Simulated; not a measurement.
In PBE (plane waves, PAW), Y in the hcp (Mg type) structure (P6_3/mmc) relaxes to a = 3.658 Å, c = 5.680 Å. Y has 12 nearest neighbours from 3.54 Å (anticuboctahedral).

Electronic character: metallic (no gap).

Measured, for comparison: V (Å³/atom) 32.95 [static lattice; 0 K; as given in K. Lejaeghere, V. Van Speybroeck, G. Van Oost et al., Critical reviews in solid state and materials sciences (2013), arXiv:1204.2733] against 32.91. The calculation is for a static lattice.

Symmetry was held in the PBE relaxation. The run is not spin-polarised. Axis ratios of metals converge slowly with the k-mesh, so a and c are less sure than the volume. Spin–orbit coupling is left out wherever it is not named.

Potentials: the earlier of the program's two PAW sets.
